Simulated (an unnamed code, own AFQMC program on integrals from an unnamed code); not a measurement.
# CH3Si+ (singlet): AFQMC on the coupled-cluster ladder, cc-pVDZ

Aim: compute CH3Si+ (singlet) with auxiliary-field quantum Monte Carlo on the same integrals as coupled cluster, and set the energies side by side.

Program: unnamed code, Gaussian basis, and an in-house AFQMC program on its integrals; all values are calculated. Level of theory: cc-pVDZ, frozen cores. These are calculated values, not measurements.

To be run: CCSD(T) on RHF; PBE (unrestricted); CCSDT(Q) on RHF; r2SCAN (unrestricted); PBE0 (unrestricted); CCSDTQ on RHF; B3LYP (unrestricted); CCSD(T) on RHF; CCSD(T) on RHF; wB97M-V (unrestricted); PBE (unrestricted); B2PLYP (unrestricted); r2SCAN (unrestricted); PBE0 (unrestricted); B3LYP (unrestricted); wB97M-V (unrestricted); B2PLYP (unrestricted); Phaseless AFQMC, CISD trial on RHF; Phaseless AFQMC, CISD trial on RHF; UHF; CCSD(T) on UHF; CCSDT(Q) on UHF; CCSDTQ on UHF; Phaseless AFQMC, CISD trial on UHF; Phaseless AFQMC, CISD trial on UHF.

1 further run of the same task is left out (it didn't finish). Runs told in other sessions of the task aren't counted.

## Step 1: What is computed

The geometry is a PBE0/def2-TZVP stationary point (not a proven minimum) of the parent state, kept for this charge and spin.

5 atoms, charge 1, spin multiplicity 1.

Atoms are counted from 1 here; the program's logs count them from 0.

Bond lengths: Si1–C2 1.890 Å, Si1–H3 1.488 Å, Si1–H4 1.488 Å, Si1–H5 1.492 Å. Angles: C2–Si1–H3 112.5°, C2–Si1–H4 112.5°, C2–Si1–H5 101.7°, H3–Si1–H4 109.7°, H3–Si1–H5 110.2°, H4–Si1–H5 110.2°.

Geometry (Å):

```
Si   -0.0027    0.0000    0.4927
C     0.0237    0.0000   -1.3968
H     0.6305   -1.2164    1.0698
H     0.6307    1.2163    1.0698
H    -1.4681    0.0001    0.7752
```

## Step 2: CCSD(T) on RHF

File in.yaml:

```yaml
crystal:
  periodic: [false, false, false]
  atoms:
    - {symbol: Si, position_ang: [-0.002716, 0.000000, 0.492711]}
    - {symbol: C, position_ang: [0.023717, -0.000001, -1.396758]}
    - {symbol: H, position_ang: [0.630455, -1.216386, 1.069825]}
    - {symbol: H, position_ang: [0.630650, 1.216284, 1.069826]}
    - {symbol: H, position_ang: [-1.468051, 0.000117, 0.775218]}
basis:
  gaussian: {orbitals: cc-pVDZ}
total_charge: 1
magnetization: {spin_polarized: false}
correlation: {method: ccsd_t, electrons: outside_noble_gas, hamiltonian_folder: ham}
```

Command:

```bash
$ dft run in.yaml --threads 1 --pin off --events-out ev --progress --plain --max-ram 24576MiB --backend cuda --devices 0, --max-vram 18GiB
```

The program printed, cut to the lines that bear on the results:

```text
Functional definition: HF
  name "HF"
  cite "Fock, Z. Phys. 61, 126 (1930) doi:10.1007/BF01340294"
  parent pbe
[...]
444 factors; integrals over basis functions are off by at most 1.1e-3 eV
[...]
mean field -8925.82799269 eV, -328.0181285878 hartree, gradient 2.0e-6 eV, S^2 0.000000; 0 other end points of the search recorded, 0 dependent functions left out; unrestricted orbitals would lower it
[...]
6 core orbitals not correlated: weight in the atoms' cores, before any rotation towards them, 1.000 or more for the frozen orbitals, at most 0.000 for the correlated occupied ones
reference -8925.82799269 eV, -328.0181285878 hartree; 5, 5 occupied and 36, 36 virtual orbitals, 444 factors
second order -4.56295437 eV of doubles, -0.00000000 eV of singles
cycle   1  -5.48515167 eV  change   -9.2e-1 eV  update   1.0e-1
[...]
cycle  16  -6.06211431 eV  change    8.0e-6 eV  update   5.4e-6
perturbative correction -0.19680026 eV, -0.0072322761 hartree
Total energy: -8932.08690726 eV, -328.2481394557 hartree
```

Wall time 4 s (1 × NVIDIA H100 80GB HBM3 with 1 thread of AMD EPYC 7R13 (Zen 3), shared host).

From the report: correlation -6.2589 eV; T1 0.035; largest double amplitude 0.09.

This run also writes the integrals to the folder ham.

## Step 3: PBE (unrestricted)

in.yaml: that of step 2 with these lines changed.

```diff
@@ -11,3 +11,4 @@
 total_charge: 1
-magnetization: {spin_polarized: false}
-correlation: {method: ccsd_t, electrons: outside_noble_gas, hamiltonian_folder: ham}
+magnetization: {spin_polarized: true, initial_magnetization: 0}
+hamiltonian: {xc: {name: PBE}}
+output: {orbitals: {seedname: orbitals}}
```

Command:

```bash
$ dft run in.yaml --threads 1 --pin off --events-out ev --progress --plain --max-ram 8192MiB --backend cpu
```

The program printed, cut to the lines that bear on the results:

```text
Functional definition: PBE
  name "PBE"
  cite "Perdew, Burke & Ernzerhof, Phys. Rev. Lett. 77, 3865 (1996) doi:10.1103/PhysRevLett.77.3865"
  parent pbe
[...]
592 factors; their error is unknown
[...]
mean field -8942.12743064 eV, -328.6171218842 hartree, gradient 6.5e-7 eV, S^2 0.535112; 13 other end points of the search recorded, 0 dependent functions left out
reference -8942.12745976 eV, -328.6171229546 hartree; 11, 11 occupied and 36, 36 virtual orbitals, 592 factors
Total energy: -8942.12745976 eV, -328.6171229546 hartree
```

Run time: 7 s. Hardware: 1 thread of AMD EPYC 7R13 (Zen 3), shared host.

From the report: ⟨S²⟩ of the determinant 0.535 (pure singlet: 0.00). The determinant of PBE (⟨S²⟩ 0.54) is far from a pure spin state, so its energy mixes those of several spin states; that is harmless only where they are near-degenerate.

## Step 4: CCSDT(Q) on RHF

in.yaml: that of step 3 with these lines changed.

```diff
@@ -11,4 +11,3 @@
 total_charge: 1
-magnetization: {spin_polarized: true, initial_magnetization: 0}
-hamiltonian: {xc: {name: PBE}}
-output: {orbitals: {seedname: orbitals}}
+magnetization: {spin_polarized: false}
+correlation: {method: ccsdt_q, electrons: outside_noble_gas}
```

Command:

```bash
$ dft run in.yaml --threads 1 --pin off --events-out ev --progress --plain --max-ram 24576MiB --backend cuda --devices 0, --max-vram 18GiB
```

The program printed, cut to the lines that bear on the results:

```text
Functional definition: HF
  name "HF"
  cite "Fock, Z. Phys. 61, 126 (1930) doi:10.1007/BF01340294"
  parent pbe
[...]
893 factors; integrals over basis functions are off by at most 2.2e-7 eV
[...]
mean field -8925.82804297 eV, -328.0181304355 hartree, gradient 2.0e-6 eV, S^2 0.000000; 0 other end points of the search recorded, 0 dependent functions left out; unrestricted orbitals would lower it
[...]
reference -8925.82804297 eV, -328.0181304355 hartree; 5, 5 occupied and 36, 36 virtual orbitals, 893 factors
second order -4.56299534 eV of doubles, -0.00000000 eV of singles
cycle   1  -5.48514894 eV  change   -9.2e-1 eV  update   1.1e-1
[...]
cycle  24  -6.31418327 eV  change   -8.9e-8 eV  update   9.7e-7
perturbative correction -0.01871479 eV, -0.0006877560 hartree
Total energy: -8932.16094104 eV, -328.2508601469 hartree
```

Wall time 3.5 s (1 × NVIDIA H100 80GB HBM3 with 1 thread of AMD EPYC 7R13 (Zen 3), shared host).

From the report: correlation -6.3329 eV; T1 0.040; largest double amplitude 0.11.

## Step 5: r2SCAN (unrestricted)

in.yaml: that of step 4 with these lines changed.

```diff
@@ -11,3 +11,3 @@
 total_charge: 1
-magnetization: {spin_polarized: false}
-correlation: {method: ccsdt_q, electrons: outside_noble_gas}
+magnetization: {spin_polarized: true, initial_magnetization: 0}
+hamiltonian: {xc: {name: r2SCAN}}
```

Command:

```bash
$ dft run in.yaml --threads 1 --pin off --events-out ev --progress --plain --max-ram 8192MiB --backend cpu
```

The program printed, cut to the lines that bear on the results:

```text
Functional definition: r2SCAN
  name "r2SCAN"
  cite "Furness, Kaplan, Ning, Perdew & Sun, J. Phys. Chem. Lett. 11, 8208 (2020) doi:10.1021/acs.jpclett.0c02405"
  cite "Furness, Kaplan, Ning, Perdew & Sun, J. Phys. Chem. Lett. 11, 9248 (2020) doi:10.1021/acs.jpclett.0c03077"
  parent r2scan
[...]
592 factors; their error is unknown
[...]
mean field -8946.28520453 eV, -328.7699172564 hartree, gradient 8.1e-6 eV, S^2 0.671992; 10 other end points of the search recorded, 0 dependent functions left out
reference -8946.28521377 eV, -328.7699175962 hartree; 11, 11 occupied and 36, 36 virtual orbitals, 592 factors
Total energy: -8946.28521377 eV, -328.7699175962 hartree
```

It took 12 s on 1 thread of AMD EPYC 7R13 (Zen 3), shared host.

From the report: ⟨S²⟩ of the determinant 0.672 (pure singlet: 0.00). The determinant of r2SCAN (⟨S²⟩ 0.67) is far from a pure spin state, so its energy mixes those of several spin states; that is harmless only where they are near-degenerate.

## Step 6: PBE0 (unrestricted)

in.yaml: that of step 5 with these lines changed.

```diff
@@ -12,2 +12,3 @@
 magnetization: {spin_polarized: true, initial_magnetization: 0}
-hamiltonian: {xc: {name: r2SCAN}}
+hamiltonian: {xc: {name: PBE0}}
+output: {orbitals: {seedname: orbitals}}
```

Same command.

The program printed, cut to the lines that bear on the results:

```text
Functional definition: PBE0
  name "PBE0"
  cite "Adamo & Barone, J. Chem. Phys. 110, 6158 (1999) doi:10.1063/1.478522"
  cite "Perdew, Burke & Ernzerhof, Phys. Rev. Lett. 77, 3865 (1996) doi:10.1103/PhysRevLett.77.3865"
  parent pbe
[...]
444 factors; integrals over basis functions are off by at most 1.1e-3 eV
[...]
mean field -8942.95788467 eV, -328.6476405070 hartree, gradient 5.1e-6 eV, S^2 0.617899; 6 other end points of the search recorded, 0 dependent functions left out
reference -8942.95790653 eV, -328.6476413102 hartree; 11, 11 occupied and 36, 36 virtual orbitals, 444 factors
Total energy: -8942.95790653 eV, -328.6476413102 hartree
```

It took 3.7 s on 1 thread of AMD EPYC 7R13 (Zen 3), shared host.

From the report: ⟨S²⟩ of the determinant 0.618 (pure singlet: 0.00). The determinant of PBE0 (⟨S²⟩ 0.62) is far from a pure spin state, so its energy mixes those of several spin states; that is harmless only where they are near-degenerate.

## Step 7: CCSDTQ on RHF

in.yaml: that of step 6 with these lines changed.

```diff
@@ -11,4 +11,3 @@
 total_charge: 1
-magnetization: {spin_polarized: true, initial_magnetization: 0}
-hamiltonian: {xc: {name: PBE0}}
-output: {orbitals: {seedname: orbitals}}
+magnetization: {spin_polarized: false}
+correlation: {method: ccsdtq, electrons: outside_noble_gas}
```

Command:

```bash
$ dft run in.yaml --threads 1 --pin off --events-out ev --progress --plain --max-ram 24576MiB --backend cuda --devices 0, --max-vram 18GiB
```

The program printed, cut to the lines that bear on the results:

```text
Functional definition: HF
  name "HF"
  cite "Fock, Z. Phys. 61, 126 (1930) doi:10.1007/BF01340294"
  parent pbe
[...]
893 factors; integrals over basis functions are off by at most 2.2e-7 eV
[...]
mean field -8925.82804297 eV, -328.0181304355 hartree, gradient 2.0e-6 eV, S^2 0.000000; 0 other end points of the search recorded, 0 dependent functions left out; unrestricted orbitals would lower it
[...]
6 core orbitals not correlated: weight in the atoms' cores, before any rotation towards them, 1.000 or more for the frozen orbitals, at most 0.000 for the correlated occupied ones
reference -8925.82804297 eV, -328.0181304355 hartree; 5, 5 occupied and 36, 36 virtual orbitals, 893 factors
second order -4.56299534 eV of doubles, -0.00000000 eV of singles
cycle   1  -5.48514894 eV  change   -9.2e-1 eV  update   1.1e-1
[...]
cycle   4  -6.33014098 eV  change    7.4e-7 eV  update   6.4e-7
Total energy: -8932.15818395 eV, -328.2507588257 hartree
```

Run time: 17 s. Hardware: 1 × NVIDIA H100 80GB HBM3 with 1 thread of AMD EPYC 7R13 (Zen 3), shared host.

From the report: correlation -6.3301 eV; T1 0.040; largest double amplitude 0.11.

## Step 8: B3LYP (unrestricted)

in.yaml: that of step 7 with these lines changed.

```diff
@@ -11,3 +11,3 @@
 total_charge: 1
-magnetization: {spin_polarized: false}
-correlation: {method: ccsdtq, electrons: outside_noble_gas}
+magnetization: {spin_polarized: true, initial_magnetization: 0}
+hamiltonian: {xc: {name: B3LYP}}
```

Command:

```bash
$ dft run in.yaml --threads 1 --pin off --events-out ev --progress --plain --max-ram 8192MiB --backend cpu
```

The program printed, cut to the lines that bear on the results:

```text
Functional definition: B3LYP
  name "B3LYP"
  cite "Stephens, Devlin, Chabalowski & Frisch, J. Phys. Chem. 98, 11623 (1994) doi:10.1021/j100096a001"
  cite "Becke, Phys. Rev. A 38, 3098 (1988) doi:10.1103/PhysRevA.38.3098"
  cite "Lee, Yang & Parr, Phys. Rev. B 37, 785 (1988) doi:10.1103/PhysRevB.37.785"
  cite "Vosko, Wilk & Nusair, Can. J. Phys. 58, 1200 (1980) doi:10.1139/p80-159"
[...]
444 factors; integrals over basis functions are off by at most 1.1e-3 eV
[...]
mean field -8948.45853350 eV, -328.8497856231 hartree, gradient 9.5e-6 eV, S^2 0.548390; 6 other end points of the search recorded, 0 dependent functions left out
reference -8948.45873487 eV, -328.8497930233 hartree; 11, 11 occupied and 36, 36 virtual orbitals, 444 factors
Total energy: -8948.45873487 eV, -328.8497930233 hartree
```

Wall time 3.6 s (1 thread of AMD EPYC 7R13 (Zen 3), shared host).

From the report: ⟨S²⟩ of the determinant 0.548 (pure singlet: 0.00). The determinant of B3LYP (⟨S²⟩ 0.55) is far from a pure spin state, so its energy mixes those of several spin states; that is harmless only where they are near-degenerate.

## Step 9: CCSD(T) on RHF

in.yaml: that of step 8 with these lines changed.

```diff
@@ -9,5 +9,5 @@
 basis:
-  gaussian: {orbitals: cc-pVDZ}
+  gaussian: {orbitals: def2-TZVPP}
 total_charge: 1
-magnetization: {spin_polarized: true, initial_magnetization: 0}
-hamiltonian: {xc: {name: B3LYP}}
+magnetization: {spin_polarized: false}
+correlation: {method: ccsd_t, electrons: outside_noble_gas}
```

Command:

```bash
$ dft run in.yaml --threads 1 --pin off --events-out ev --progress --plain --max-ram 24576MiB --backend cuda --devices 0, --max-vram 18GiB
```

The program printed, cut to the lines that bear on the results:

```text
Functional definition: HF
  name "HF"
  cite "Fock, Z. Phys. 61, 126 (1930) doi:10.1007/BF01340294"
  parent pbe
[...]
662 factors; integrals over basis functions are off by at most 1.2e-3 eV
[...]
mean field -8926.43124084 eV, -328.0402975483 hartree, gradient 7.7e-6 eV, S^2 0.000000; 0 other end points of the search recorded, 0 dependent functions left out; unrestricted orbitals would lower it
[...]
reference -8926.43124084 eV, -328.0402975483 hartree; 5, 5 occupied and 104, 104 virtual orbitals, 662 factors
second order -5.60762193 eV of doubles, -0.00000000 eV of singles
cycle   1  -6.48672887 eV  change   -8.8e-1 eV  update   9.8e-2
[...]
cycle  17  -7.04779522 eV  change    3.6e-6 eV  update   3.8e-6
perturbative correction -0.26655647 eV, -0.0097957694 hartree
Total energy: -8933.74559253 eV, -328.3090950151 hartree
```

It took 3.2 s on 1 × NVIDIA H100 80GB HBM3 with 1 thread of AMD EPYC 7R13 (Zen 3), shared host.

From the report: correlation -7.3144 eV; T1 0.034; largest double amplitude 0.09.

## Step 10: CCSD(T) on RHF

in.yaml: that of step 9 with these lines changed.

```diff
@@ -9,3 +9,3 @@
 basis:
-  gaussian: {orbitals: def2-TZVPP}
+  gaussian: {orbitals: "def2-QZVPP.json"}
 total_charge: 1
```

Launched as before.

The program printed, cut to the lines that bear on the results:

```text
Functional definition: HF
  name "HF"
  cite "Fock, Z. Phys. 61, 126 (1930) doi:10.1007/BF01340294"
  parent pbe
[...]
1273 factors; integrals over basis functions are off by at most 1.1e-3 eV
[...]
mean field -8926.72634347 eV, -328.0511423702 hartree, gradient 5.5e-6 eV, S^2 0.000000; 0 other end points of the search recorded, 0 dependent functions left out; unrestricted orbitals would lower it
[...]
reference -8926.72634347 eV, -328.0511423702 hartree; 5, 5 occupied and 206, 206 virtual orbitals, 1273 factors
second order -6.02598358 eV of doubles, -0.00000000 eV of singles
cycle   1  -6.81556965 eV  change   -7.9e-1 eV  update   9.7e-2
[...]
cycle  17  -7.36939045 eV  change    3.4e-6 eV  update   3.7e-6
perturbative correction -0.28881951 eV, -0.0106139211 hartree
Total energy: -8934.38455343 eV, -328.3325763954 hartree
```

It took 4.6 s on 1 × NVIDIA H100 80GB HBM3 with 1 thread of AMD EPYC 7R13 (Zen 3), shared host.

From the report: correlation -7.6582 eV; T1 0.034; largest double amplitude 0.09.

## Step 11: wB97M-V (unrestricted)

in.yaml: that of step 10 with these lines changed.

```diff
@@ -9,5 +9,6 @@
 basis:
-  gaussian: {orbitals: "def2-QZVPP.json"}
+  gaussian: {orbitals: cc-pVDZ}
 total_charge: 1
-magnetization: {spin_polarized: false}
-correlation: {method: ccsd_t, electrons: outside_noble_gas}
+magnetization: {spin_polarized: true, initial_magnetization: 0}
+hamiltonian: {xc: {name: wB97M-V}}
+output: {orbitals: {seedname: orbitals}}
```

Command:

```bash
$ dft run in.yaml --threads 1 --pin off --events-out ev --progress --plain --max-ram 8192MiB --backend cpu
```

The program printed, cut to the lines that bear on the results:

```text
Functional definition: wB97M-V
  name "wB97M-V"
  cite "Mardirossian & Head-Gordon, J. Chem. Phys. 144, 214110 (2016) doi:10.1063/1.4952647"
  cite "Becke, J. Chem. Phys. 107, 8554 (1997) doi:10.1063/1.475007"
  cite "Vydrov & Van Voorhis, J. Chem. Phys. 133, 244103 (2010) doi:10.1063/1.3521275"
  # Of w^i u^j: cxij and so on, Table III.
[...]
  gx(w, u) = 1 - cx + cx01*u + cx10*w
[...]
444 factors; integrals over basis functions are off by at most 1.1e-3 eV
162 factors; integrals over basis functions are off by at most 9.9e-6 eV
[...]
mean field -8946.42338766 eV, -328.7749953929 hartree, gradient 4.6e-6 eV, S^2 0.180716; 7 other end points of the search recorded, 0 dependent functions left out
reference -8946.42342166 eV, -328.7749966423 hartree; 11, 11 occupied and 36, 36 virtual orbitals, 444 factors
Total energy: -8946.42342166 eV, -328.7749966423 hartree
```

Run time: 15 s. Hardware: 1 thread of AMD EPYC 7R13 (Zen 3), shared host.

From the report: ⟨S²⟩ of the determinant 0.181 (pure singlet: 0.00).

## Step 12: PBE (unrestricted)

in.yaml: that of step 11 with these lines changed.

```diff
@@ -9,6 +9,6 @@
 basis:
-  gaussian: {orbitals: cc-pVDZ}
+  gaussian: {orbitals: def2-TZVP}
 total_charge: 1
 magnetization: {spin_polarized: true, initial_magnetization: 0}
-hamiltonian: {xc: {name: wB97M-V}}
+hamiltonian: {xc: {name: PBE}}
 output: {orbitals: {seedname: orbitals}}
```

The command is unchanged.

The program printed, cut to the lines that bear on the results:

```text
Functional definition: PBE
  name "PBE"
  cite "Perdew, Burke & Ernzerhof, Phys. Rev. Lett. 77, 3865 (1996) doi:10.1103/PhysRevLett.77.3865"
  parent pbe
[...]
564 factors; their error is unknown
[...]
mean field -8942.71534528 eV, -328.6387273488 hartree, gradient 5.3e-6 eV, S^2 0.568366; 11 other end points of the search recorded, 0 dependent functions left out
reference -8942.71538409 eV, -328.6387287749 hartree; 11, 11 occupied and 75, 75 virtual orbitals, 564 factors
Total energy: -8942.71538409 eV, -328.6387287749 hartree
```

Wall time 11 s (1 thread of AMD EPYC 7R13 (Zen 3), shared host).

From the report: ⟨S²⟩ of the determinant 0.568 (pure singlet: 0.00). The determinant of PBE (⟨S²⟩ 0.57) is far from a pure spin state, so its energy mixes those of several spin states; that is harmless only where they are near-degenerate.

(Continued in part 2 of 3.)
